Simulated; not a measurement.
# BeH₃+ (singlet): correlated methods under varied settings at scale of all distances = 1.000

Aim: run BeH₃+ (singlet) at one geometry under a spread of methods and options, and see what each costs and gives.

Program: an electronic-structure code, Gaussian basis. Level of theory: the settings change from run to run. These are calculated values, not measurements.

23 further runs of the same task are left out: 10 for a known fault of the program, 10 that didn't finish, 3 set aside as unsound or not needed. Runs told in other sessions of the task aren't counted.

## Step 1: The geometry

The geometry derives from a PBE0/def2-TZVP stationary point (not a proven minimum). All distances are scaled together.

4 atoms, charge 1, spin multiplicity 1.

Atoms are counted from 1 here; the program's logs count them from 0.

Bond lengths: Be1–H3 1.316 Å, H2–H4 0.781 Å.

## Step 2: HF/STO-3G

in.yaml

```yaml
crystal:
  periodic: [false, false, false]
  atoms:
    - {symbol: Be, position_ang: [0.000000, 0.000000, 0.163857]}
    - {symbol: H, position_ang: [0.000000, 0.390364, -1.472267]}
    - {symbol: H, position_ang: [0.000000, 0.000000, 1.479455]}
    - {symbol: H, position_ang: [0.000000, -0.390364, -1.472267]}
basis:
  gaussian: {orbitals: STO-3G}
total_charge: 1
magnetization: {spin_polarized: false}
hamiltonian: {xc: hf}
output: {orbitals: {seedname: orbitals}}
```

Command:

```sh
dft run in.yaml --threads 1 --pin off --events-out ev --progress --plain --max-ram 2393MiB
```

The program printed:

```text
Functional definition: HF
  name "HF"
  cite "Fock, Z. Phys. 61, 126 (1930) doi:10.1007/BF01340294"
  parent pbe
  exchange = exact_x
  correlation = 0
91 factors; integrals over basis functions are off by at most 1.6e-3 eV
mean field evaluation 1: about -429.6497 eV, gradient 7.7e0 eV
mean field evaluation 2: about -429.6819 eV, gradient 7.9e0 eV
mean field evaluation 4: about -430.1083 eV, gradient 3.0e-1 eV
mean field evaluation 8: about -430.1083 eV, gradient 1.6e-3 eV
mean field -430.10826107 eV, -15.8061870566 hartree, gradient 7.2e-6 eV, S^2 0.000000; 0 other end points of the search recorded, 0 dependent functions left out
reference -430.10826107 eV, -15.8061870566 hartree; 3, 3 occupied and 5, 5 virtual orbitals, 91 factors
Total energy: -430.10826107 eV, -15.8061870566 hartree
```

Run time: 0.06 s. Hardware: 1 thread of Arm Neoverse V1, shared host.

## Step 3: CCSD(T) on RHF/6-31G

Changes to in.yaml since step 2:

```diff
@@ -8,6 +8,6 @@
 basis:
-  gaussian: {orbitals: STO-3G}
+  gaussian: {orbitals: 6-31G, point_charges: [{charge: 1.00, position_ang: [3.396, -0.915, -0.552]}]}
 total_charge: 1
 magnetization: {spin_polarized: false}
-hamiltonian: {xc: hf}
-output: {orbitals: {seedname: orbitals}}
+hamiltonian: {pseudopotentials: {relativity: none}}
+correlation: {method: ccsd_t, electrons: all}
```

Launched as before.

The program printed, shortened:

```text
Functional definition: HF
  name "HF"
  cite "Fock, Z. Phys. 61, 126 (1930) doi:10.1007/BF01340294"
  parent pbe
[...]
221 factors; integrals over basis functions are off by at most 1.0e-3 eV
[...]
mean field -431.29078566 eV, -15.8496440335 hartree, gradient 9.2e-7 eV, S^2 0.000000; 0 other end points of the search recorded, 0 dependent functions left out
reference -431.29078566 eV, -15.8496440335 hartree; 3, 3 occupied and 12, 12 virtual orbitals, 221 factors
second order -0.99133601 eV of doubles, -0.00000000 eV of singles
cycle   1  -1.25279693 eV  change   -2.6e-1 eV  update   4.1e-2
[...]
cycle   9  -1.37983959 eV  change    2.4e-6 eV  update   2.7e-6
perturbative correction -0.00505317 eV, -0.0001857005 hartree
Total energy: -432.67567842 eV, -15.9005379037 hartree
```

Run time: 0.09 s. Hardware: 1 thread of Arm Neoverse V1, shared host.

From the report: correlation -1.3849 eV; T1 0.010; largest double amplitude 0.05.

## Step 4: CASSCF(4,8)/cc-pVDZ

in.yaml

```yaml
crystal:
  periodic: [false, false, false]
  atoms:
    - {symbol: Be, position_ang: [0.000000, 0.000000, 0.163857]}
    - {symbol: H, position_ang: [0.000000, 0.390364, -1.472267]}
    - {symbol: H, position_ang: [0.000000, 0.000000, 1.479455]}
    - {symbol: H, position_ang: [0.000000, -0.390364, -1.472267]}
basis:
  gaussian: {orbitals: cc-pVDZ}
total_charge: 1
correlation: {active_space: {window: {electrons: 4, orbitals: 8}}}
```

Launched as before.

The program printed:

```text
Functional definition: HF
  name "HF"
  cite "Fock, Z. Phys. 61, 126 (1930) doi:10.1007/BF01340294"
  parent pbe
  exchange = exact_x
  correlation = 0
258 factors; integrals over basis functions are off by at most 1.6e-3 eV
mean field evaluation 1: about -435.2925 eV, gradient 8.8e0 eV
mean field evaluation 2: about -435.3160 eV, gradient 8.9e0 eV
mean field evaluation 4: about -435.8296 eV, gradient 3.5e-1 eV
mean field evaluation 8: about -435.8300 eV, gradient 2.5e-5 eV
mean field -435.82997105 eV, -16.0164560198 hartree, gradient 1.6e-6 eV, S^2 0.000000; 0 other end points of the search recorded, 0 dependent functions left out
reference -435.82997105 eV, -16.0164560198 hartree; 3, 3 occupied and 26, 26 virtual orbitals, 258 factors
state -437.42787364 eV, -16.0751778568 hartree
1 active orbitals were swapped for others, from the solution at -437.42427479 eV, -16.0750456017 hartree to that at -437.42787364 eV, -16.0751778568 hartree; typed "places" are swapped only where nearly empty or full, and so, without "given_window_search", are "orbital_numbers", "shells" and a window whose orbitals a file names under [Active]
Total energy: -437.42787364 eV, -16.0751778568 hartree
```

Run time: 1.1 s. Hardware: 1 thread of Arm Neoverse V1, shared host.

From the report: 784 determinants; active occupations 1.97, 1.96, 0.02, 0.02, 0.01, 0.01, 0.01, 0.00.

## Step 5: CISD/6-31G

Changes to in.yaml since step 4:

```diff
@@ -8,4 +8,5 @@
 basis:
-  gaussian: {orbitals: cc-pVDZ}
+  gaussian: {orbitals: 6-31G}
 total_charge: 1
-correlation: {active_space: {window: {electrons: 4, orbitals: 8}}}
+correlation: {active_space: {ras: {orbitals: [2, 0, 12], electrons: 4, max_holes: 2, max_particles: 2}, fixed_orbitals: true}}
+accuracy: high
```

Launched as before.

The program printed:

```text
Functional definition: HF
  name "HF"
  cite "Fock, Z. Phys. 61, 126 (1930) doi:10.1007/BF01340294"
  parent pbe
  exchange = exact_x
  correlation = 0
349 factors; integrals over basis functions are off by at most 6.3e-9 eV
mean field evaluation 1: about -434.9234 eV, gradient 8.3e0 eV
mean field evaluation 2: about -434.9189 eV, gradient 8.3e0 eV
mean field evaluation 4: about -435.3366 eV, gradient 3.7e-1 eV
mean field evaluation 8: about -435.3378 eV, gradient 3.3e-5 eV
mean field -435.33779936 eV, -15.9983690438 hartree, gradient 9.3e-8 eV, S^2 0.000000; 0 other end points of the search recorded, 0 dependent functions left out
reference -435.33779936 eV, -15.9983690438 hartree; 3, 3 occupied and 12, 12 virtual orbitals, 349 factors
state -436.65091943 eV, -16.0466253164 hartree
Total energy: -436.65091943 eV, -16.0466253164 hartree
```

Run time: 0.09 s. Hardware: 1 thread of Arm Neoverse V1, shared host.

From the report: 293 determinants.

## Step 6: CASSCF(2,7)/def2-SVP

Changes to in.yaml since step 5:

```diff
@@ -8,5 +8,4 @@
 basis:
-  gaussian: {orbitals: 6-31G}
+  gaussian: {orbitals: def2-SVP}
 total_charge: 1
-correlation: {active_space: {ras: {orbitals: [2, 0, 12], electrons: 4, max_holes: 2, max_particles: 2}, fixed_orbitals: true}}
-accuracy: high
+correlation: {active_space: {window: {electrons: 2, orbitals: 7}}}
```

The command is unchanged.

The program printed:

```text
Functional definition: HF
  name "HF"
  cite "Fock, Z. Phys. 61, 126 (1930) doi:10.1007/BF01340294"
  parent pbe
  exchange = exact_x
  correlation = 0
283 factors; integrals over basis functions are off by at most 5.1e-4 eV
mean field evaluation 1: about -434.8905 eV, gradient 8.8e0 eV
mean field evaluation 2: about -434.9164 eV, gradient 8.9e0 eV
mean field evaluation 4: about -435.4170 eV, gradient 3.6e-1 eV
mean field evaluation 8: about -435.4177 eV, gradient 2.2e-5 eV
mean field -435.41774283 eV, -16.0013069122 hartree, gradient 1.4e-6 eV, S^2 0.000000; 0 other end points of the search recorded, 0 dependent functions left out
reference -435.41774283 eV, -16.0013069122 hartree; 3, 3 occupied and 21, 21 virtual orbitals, 283 factors
state -436.18681985 eV, -16.0295699716 hartree
Total energy: -436.18681985 eV, -16.0295699716 hartree
```

It took 0.67 s on 1 thread of Arm Neoverse V1, shared host.

From the report: 49 determinants; active occupations 1.96, 0.02, 0.01, 0.01, 0.00, 0.00, 0.00.

## Step 7: CCSDT(Q) on RHF/pcseg-2

Changes to in.yaml since step 6:

```diff
@@ -8,4 +8,6 @@
 basis:
-  gaussian: {orbitals: def2-SVP}
+  gaussian: {orbitals: pcseg-2}
 total_charge: 1
-correlation: {active_space: {window: {electrons: 2, orbitals: 7}}}
+magnetization: {spin_polarized: false}
+correlation: {method: ccsdt_q, electrons: valence, diis_vectors: 12}
+output: {forces: true}
```

Launched as before.

The program printed:

```text
Functional definition: HF
  name "HF"
  cite "Fock, Z. Phys. 61, 126 (1930) doi:10.1007/BF01340294"
  parent pbe
  exchange = exact_x
  correlation = 0
763 factors; integrals over basis functions are off by at most 2.3e-7 eV
mean field evaluation 1: about -435.3784 eV, gradient 9.4e0 eV
mean field evaluation 2: about -435.3909 eV, gradient 9.5e0 eV
mean field evaluation 4: about -435.9717 eV, gradient 3.8e-1 eV
mean field evaluation 8: about -435.9723 eV, gradient 1.2e-3 eV
mean field evaluation 16: about -435.9698 eV, gradient 6.2e-1 eV
mean field -435.97228552 eV, -16.0216859803 hartree, gradient 1.6e-6 eV, S^2 0.000000; 0 other end points of the search recorded, 0 dependent functions left out
reference -435.97228552 eV, -16.0216859803 hartree; 3, 3 occupied and 54, 54 virtual orbitals, 763 factors
second order -1.71397704 eV of doubles, -0.00000000 eV of singles
cycle   1  -2.01813884 eV  change   -3.0e-1 eV  update   4.0e-2
cycle   2  -2.16288322 eV  change   -1.4e-1 eV  update   1.5e-2
cycle   3  -2.16450432 eV  change   -1.6e-3 eV  update   3.1e-3
cycle   4  -2.16547830 eV  change   -9.7e-4 eV  update   1.1e-3
cycle   5  -2.16536743 eV  change    1.1e-4 eV  update   3.9e-4
cycle   6  -2.16529280 eV  change    7.5e-5 eV  update   7.4e-5
cycle   7  -2.16531760 eV  change   -2.5e-5 eV  update   2.3e-5
cycle   8  -2.16532467 eV  change   -7.1e-6 eV  update   7.5e-6
cycle   9  -2.16532222 eV  change    2.5e-6 eV  update   2.8e-6
cycle  10  -2.16532145 eV  change    7.7e-7 eV  update   9.7e-7
cycle  11  -2.16532191 eV  change   -4.6e-7 eV  update   2.8e-7
perturbative correction -0.00012568 eV, -0.0000046186 hartree
the calculation of the forces begins
Total energy: -438.13773311 eV, -16.1012647112 hartree
Atom 0 at     0.000000     0.000000     0.163857 Å, force     0.000000    -0.000000     0.180244 eV/Å
Atom 1 at     0.000000     0.390364    -1.472267 Å, force     0.000000    -0.213194     0.066502 eV/Å
Atom 2 at     0.000000     0.000000     1.479455 Å, force    -0.000000     0.000000    -0.313248 eV/Å
Atom 3 at     0.000000    -0.390364    -1.472267 Å, force    -0.000000     0.213194     0.066502 eV/Å
Dipole moment:     0.000000    -0.000000    -0.621380 e Å
```

Run time: 87 s. Hardware: 1 thread of Arm Neoverse V1, shared host; peak memory 1.4 GiB.

From the report: correlation -2.1654 eV; T1 0.006; largest double amplitude 0.04.

## Step 8: All runs side by side

```tsv
level	correlated	functions	energy (eV)	time
HF/STO-3G		8	-430.1083	0.06 s
CCSD(T) on RHF/6-31G (beside a point charge)	all	15	-432.6757	0.09 s
CASSCF(4,8)/cc-pVDZ		29	-437.4279	1.1 s
CISD/6-31G	valence	15	-436.6509	0.09 s
CASSCF(2,7)/def2-SVP		24	-436.1868	0.67 s
CCSDT(Q) on RHF/pcseg-2	valence	57	-438.1377	87 s
```

## Step 9: Outcome

| quantity | value |
| --- | --- |
| runs | 6 |
| quickest | HF/STO-3G, 0.06 s |
| slowest | CCSDT(Q) on RHF/pcseg-2, 87 s |

In words: Total energies in different bases, with other cores or another treatment of relativity can't be set against each other. CCSDT(Q) on RHF/pcseg-2 took 1442 times as long as HF/STO-3G; the jobs differ in more than the method.
